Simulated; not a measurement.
# NH− (doublet): one geometry, many settings at distance N1–H2 = 1.037 Å

Aim: run NH− (doublet) at one geometry under a spread of methods and options, and see what each costs and gives.

Method: the settings change from run to run; program: unnamed code, Gaussian basis.

24 further runs of the same task are left out: 18 that didn't finish, 6 set aside as unsound or not needed.

## Step 1: The system

The geometry derives from a PBE0/def2-TZVPD stationary point (not a proven minimum). One bond is set to the value named and the two fragments are kept rigid.

2 atoms, charge -1, spin multiplicity 2.

Atoms are counted from 1 here; the program's logs count them from 0.

Bond lengths: N1–H2 1.037 Å.

As a file:

```xyz
2
charge -1, multiplicity 2
N     0.0000    0.0000    0.0000
H     0.0000    0.0000    1.0366
```

## Step 2: BCCD on UHF/cc-pVTZ

File in.yaml:

```yaml
crystal:
  periodic: [false, false, false]
  atoms:
    - {symbol: N, position_ang: [0.000000, 0.000000, 0.000000]}
    - {symbol: H, position_ang: [0.000000, 0.000000, 1.036583]}
basis:
  gaussian: {orbitals: cc-pVTZ}
total_charge: -1
magnetization: {spin_polarized: true, initial_magnetization: 1}
correlation: {method: bccd, electrons: all}
```

Launch:

```sh
$ dft run in.yaml --threads 1 --pin off --events-out ev --progress --plain --max-ram 2393MiB
```

The log of the run, cut to the lines that bear on the results:

```text
Functional definition: HF
  name "HF"
  cite "Fock, Z. Phys. 61, 126 (1930) doi:10.1007/BF01340294"
  parent pbe
[...]
257 factors; integrals over basis functions are off by at most 1.0e-3 eV
[...]
mean field -1493.93031001 eV, -54.9009262705 hartree, gradient 9.4e-6 eV, S^2 0.757235; 8 other end points of the search recorded, 0 dependent functions left out
determinant -1493.93031001 eV, -54.9009262705 hartree, with singles and doubles -1499.79560144 eV, -55.1164717550 hartree
determinant -1491.91446147 eV, -54.8268452030 hartree, with singles and doubles -1496.75746831 eV, -55.0048224216 hartree
determinant -1491.31895857 eV, -54.8049608750 hartree, with singles and doubles -1496.36874508 eV, -54.9905371064 hartree
reference -1493.93031001 eV, -54.9009262705 hartree; 5, 4 occupied and 39, 40 virtual orbitals, 257 factors
second order -5.43475347 eV of doubles, -0.00000000 eV of singles
cycle   1  -5.81299898 eV  change   -6.2e-1 eV  update   1.2e-2
[...]
cycle   8  -5.82530345 eV  change   -5.4e-6 eV  update   5.9e-6
Total energy: -1499.75561346 eV, -55.1150022237 hartree
```

Run time: 1.5 s. Hardware: 1 thread of Arm Neoverse V1, shared host.

From the report: ⟨S²⟩ of the determinant 0.757 (pure doublet: 0.75); correlation -5.8253 eV; largest double amplitude 0.06.

## Step 3: BCCD(T) on UHF/STO-3G

Changes to in.yaml since step 2:

```diff
@@ -6,5 +6,6 @@
 basis:
-  gaussian: {orbitals: cc-pVTZ}
+  gaussian: {orbitals: STO-3G}
 total_charge: -1
 magnetization: {spin_polarized: true, initial_magnetization: 1}
-correlation: {method: bccd, electrons: all}
+correlation: {method: bccd_t, electrons: all}
+output: {forces: true}
```

Launched as before.

The log of the run, cut to the lines that bear on the results:

```text
Functional definition: HF
  name "HF"
  cite "Fock, Z. Phys. 61, 126 (1930) doi:10.1007/BF01340294"
  parent pbe
[...]
71 factors; integrals over basis functions are off by at most 1.4e-5 eV
[...]
mean field -1468.21703600 eV, -53.9559808797 hartree, gradient 1.3e-6 eV, S^2 0.752510; 2 other end points of the search recorded, 0 dependent functions left out
reference -1468.21703600 eV, -53.9559808797 hartree; 5, 4 occupied and 1, 2 virtual orbitals, 71 factors
second order -0.39192998 eV of doubles, -0.00000000 eV of singles
cycle   1  -0.52071901 eV  change   -1.3e-1 eV  update   2.7e-2
[...]
cycle   8  -0.59413613 eV  change   -6.6e-6 eV  update   3.5e-6
perturbative correction -0.00000228 eV, -0.0000000838 hartree
[...]
Total energy: -1468.81117441 eV, -53.9778150636 hartree
Atom 0 at     0.000000     0.000000     0.000000 Å, force     0.000000     0.000000    -4.301585 eV/Å
Atom 1 at     0.000000     0.000000     1.036583 Å, force     0.000000     0.000000     4.301585 eV/Å
Dipole moment:    -0.000000     0.000000     0.133896 e Å
```

Run time: 0.21 s. Hardware: 1 thread of Arm Neoverse V1, shared host.

From the report: ⟨S²⟩ of the determinant 0.753 (pure doublet: 0.75); correlation -0.5941 eV; largest double amplitude 0.09.

## Step 4: CCSD(T)/STO-3G

File in.yaml:

```yaml
crystal:
  periodic: [false, false, false]
  atoms:
    - {symbol: N, position_ang: [0.000000, 0.000000, 0.000000]}
    - {symbol: H, position_ang: [0.000000, 0.000000, 1.036583]}
basis:
  gaussian: {orbitals: STO-3G}
total_charge: -1
magnetization: {spin_polarized: false, initial_magnetization: 1}
hamiltonian: {xc: {name: PBE}}
correlation: {method: ccsd_t, electrons: outside_noble_gas}
accuracy: high
scf: {lower_state_search: full}
```

Same command.

The log of the run, cut to the lines that bear on the results:

```text
Functional definition: PBE
  name "PBE"
  cite "Perdew, Burke & Ernzerhof, Phys. Rev. Lett. 77, 3865 (1996) doi:10.1103/PhysRevLett.77.3865"
  parent pbe
[...]
77 factors; integrals over basis functions are off by at most 1.1e-8 eV
[...]
mean field -1473.80295803 eV, -54.1612597280 hartree, gradient 8.1e-8 eV, S^2 0.750000; 5 other end points of the search recorded, 0 dependent functions left out
[...]
1 core orbitals not correlated: weight in the atoms' cores, before any rotation towards them, 1.000 or more for the frozen orbitals, at most 0.000 for the correlated occupied ones
reference -1468.16897169 eV, -53.9542145491 hartree; 4, 3 occupied and 1, 2 virtual orbitals, 77 factors
second order -0.40245267 eV of doubles, -0.02937931 eV of singles
cycle   1  -0.56680273 eV  change   -1.4e-1 eV  update   2.7e-2
[...]
cycle  16  -0.63850508 eV  change   4.4e-10 eV  update  2.0e-10
perturbative correction -0.00000044 eV, -0.0000000161 hartree
Total energy: -1468.80747721 eV, -53.9776791941 hartree
```

It took 0.87 s on 1 thread of Arm Neoverse V1, shared host.

From the report: correlation -0.6385 eV; T1 0.009; largest double amplitude 0.09. The orbitals are Kohn-Sham ones, so correlation energy and T1 don't compare with those on Hartree-Fock orbitals.

## Step 5: CISD/x2c-TZVPPall

File in.yaml:

```yaml
crystal:
  periodic: [false, false, false]
  atoms:
    - {symbol: N, position_ang: [0.000000, 0.000000, 0.000000]}
    - {symbol: H, position_ang: [0.000000, 0.000000, 1.036583]}
basis:
  gaussian: {orbitals: x2c-TZVPPall, point_charges: [{charge: 0.50, position_ang: [3.591, 0.454, 0.408]}]}
total_charge: -1
magnetization: {spin_polarized: false, initial_magnetization: 1}
correlation: {active_space: {ras: {orbitals: [4, 1, 40], electrons: 9, max_holes: 2, max_particles: 2}, fixed_orbitals: true}}
```

The command is unchanged.

The log of the run:

```text
Functional definition: HF
  name "HF"
  cite "Fock, Z. Phys. 61, 126 (1930) doi:10.1007/BF01340294"
  parent pbe
  exchange = exact_x
  correlation = 0
271 factors; integrals over basis functions are off by at most 1.0e-3 eV
mean field evaluation 1: about -1495.9568 eV, gradient 1.8e1 eV
mean field evaluation 2: about -1495.9612 eV, gradient 1.8e1 eV
mean field evaluation 4: about -1497.0127 eV, gradient 1.4e0 eV
mean field evaluation 8: about -1497.0232 eV, gradient 1.4e-3 eV
mean field evaluation 16: about -1496.9762 eV, gradient 8.1e-1 eV
mean field evaluation 32: about -1496.9164 eV, gradient 1.5e-1 eV
mean field -1497.02321102 eV, -55.0145882862 hartree, gradient 1.7e-6 eV, S^2 0.750000; 5 other end points of the search recorded, 0 dependent functions left out
reference -1497.02321102 eV, -55.0145882862 hartree; 5, 4 occupied and 40, 41 virtual orbitals, 271 factors
state -1502.94808460 eV, -55.2323233743 hartree
Total energy: -1502.94808460 eV, -55.2323233743 hartree
Relativity: scalar
```

It took 1.9 s on 1 thread of Arm Neoverse V1, shared host.

From the report: 67,965 determinants.

## Step 6: CISDT/6-31++G**

File in.yaml:

```yaml
crystal:
  periodic: [false, false, false]
  atoms:
    - {symbol: N, position_ang: [0.000000, 0.000000, 0.000000]}
    - {symbol: H, position_ang: [0.000000, 0.000000, 1.036583]}
basis:
  gaussian: {orbitals: "6-31++G**"}
total_charge: -1
magnetization: {spin_polarized: false, initial_magnetization: 1}
correlation: {active_space: {ras: {orbitals: [3, 1, 20], electrons: 7, max_holes: 3, max_particles: 3}, fixed_orbitals: true}}
```

Same command.

The log of the run:

```text
Functional definition: HF
  name "HF"
  cite "Fock, Z. Phys. 61, 126 (1930) doi:10.1007/BF01340294"
  parent pbe
  exchange = exact_x
  correlation = 0
233 factors; integrals over basis functions are off by at most 7.7e-4 eV
mean field evaluation 1: about -1492.2076 eV, gradient 2.2e1 eV
mean field evaluation 2: about -1492.2077 eV, gradient 2.2e1 eV
mean field evaluation 4: about -1494.0194 eV, gradient 2.3e0 eV
mean field evaluation 8: about -1494.0439 eV, gradient 4.1e-4 eV
mean field evaluation 16: about -1494.0439 eV, gradient 9.6e-7 eV
mean field evaluation 32: about -1494.0430 eV, gradient 5.7e-1 eV
mean field -1494.04387574 eV, -54.9050997341 hartree, gradient 1.5e-6 eV, S^2 0.750000; 4 other end points of the search recorded, 0 dependent functions left out
reference -1494.04387574 eV, -54.9050997341 hartree; 5, 4 occupied and 20, 21 virtual orbitals, 233 factors
state -1498.76594341 eV, -55.0786325202 hartree
Total energy: -1498.76594341 eV, -55.0786325202 hartree
```

It took 2.2 s on 1 thread of Arm Neoverse V1, shared host.

From the report: 47,125 determinants.

## Step 7: MRCISD+Q(relaxed)(5,7)/6-31++G**

File in.yaml:

```yaml
crystal:
  periodic: [false, false, false]
  atoms:
    - {symbol: N, position_ang: [0.000000, 0.000000, 0.000000]}
    - {symbol: H, position_ang: [0.000000, 0.000000, 1.036583]}
basis:
  gaussian: {orbitals: "6-31++G**", point_charges: [{charge: 0.50, position_ang: [3.259, 0.792, 0.062]}]}
total_charge: -1
magnetization: {spin_polarized: false, initial_magnetization: 1}
correlation: {method: fic_mrcisd_q_relaxed, electrons: all, active_space: {window: {electrons: 5, orbitals: 7}}}
```

Same command.

The log of the run, cut to the lines that bear on the results:

```text
Functional definition: HF
  name "HF"
  cite "Fock, Z. Phys. 61, 126 (1930) doi:10.1007/BF01340294"
  parent pbe
[...]
233 factors; integrals over basis functions are off by at most 7.7e-4 eV
[...]
mean field -1496.38266333 eV, -54.9910485928 hartree, gradient 4.9e-6 eV, S^2 0.750000; 6 other end points of the search recorded, 0 dependent functions left out
reference -1496.38266333 eV, -54.9910485928 hartree; 5, 4 occupied and 20, 21 virtual orbitals, 233 factors
state -1498.46504281 eV, -55.0675746272 hartree
contracted CI cycle   1: correlation 0.00000000 eV, 0.0000000000 hartree, residual 1.81e1 eV
contracted CI cycle   2: correlation -2.73283868 eV, -0.1004299692 hartree, residual 3.44e0 eV
contracted CI cycle   3: correlation -2.86800454 eV, -0.1053972230 hartree, residual 1.32e0 eV
contracted CI cycle   4: correlation -2.89112639 eV, -0.1062469352 hartree, residual 7.91e-1 eV
[...]
contracted CI cycle   8: correlation -2.95291527 eV, -0.1085176346 hartree, residual 6.02e-2 eV
contracted CI cycle   9: correlation -2.95297128 eV, -0.1085196929 hartree, residual 3.16e-2 eV
contracted CI cycle  10: correlation -2.95298609 eV, -0.1085202373 hartree, residual 1.50e-2 eV
contracted CI cycle  11: correlation -2.95298962 eV, -0.1085203671 hartree, residual 8.59e-3 eV
contracted CI cycle  12: correlation -2.95299086 eV, -0.1085204124 hartree, residual 5.33e-3 eV
contracted CI cycle  13: correlation -2.95299132 eV, -0.1085204293 hartree, residual 3.15e-3 eV
contracted CI cycle  14: correlation -2.95299145 eV, -0.1085204340 hartree, residual 1.85e-3 eV
contracted CI cycle  15: correlation -2.95299149 eV, -0.1085204356 hartree, residual 1.02e-3 eV
state -1498.41314400 eV, -55.0656673809 hartree; corrected -1501.48471682 eV, -55.1785456001 hartree
state -1498.46504281 eV, -55.0675746272 hartree; corrected -1501.48496891 eV, -55.1785548645 hartree
Total energy: -1501.48496891 eV, -55.1785548645 hartree
```

Wall time 5.5 s (1 thread of Arm Neoverse V1, shared host).

From the report: 735 determinants; active occupations 1.96, 1.95, 0.99, 0.05, 0.03, 0.01, 0.01.

## Step 8: All runs side by side

Where basis and cores are those of an earlier FCI/6-31++G** run (-1498.9840 eV), and the state is the same kind, the miss against it is given.

```csv
level,correlated,functions,energy (eV),from FCI (meV),time
BCCD on UHF/cc-pVTZ,all,44,-1499.7556,,1.5 s
BCCD(T) on UHF/STO-3G,all,6,-1468.8112,,0.21 s
CCSD(T)/STO-3G (on PBE orbitals),outside noble gas,6,-1468.8075,,0.87 s
CISD/x2c-TZVPPall (beside a point charge),all,45,-1502.9481,,1.9 s
CISDT/6-31++G**,outside noble gas,25,-1498.7659,218.1,2.2 s
"MRCISD+Q(relaxed)(5,7)/6-31++G** (beside a point charge)",all,25,-1501.4850,,5.5 s
```

## Step 9: Outcome

```
quantity                                                            value
    runs                                                                6
quickest                                    BCCD(T) on UHF/STO-3G, 0.21 s
 slowest  MRCISD+Q(relaxed)(5,7)/6-31++G** (beside a point charge), 5.5 s
```

**Reading.** Total energies in different bases, with other cores or another treatment of relativity can't be set against each other. MRCISD+Q(relaxed)(5,7)/6-31++G** (beside a point charge) took 26 times as long as BCCD(T) on UHF/STO-3G; the jobs differ in more than the method.
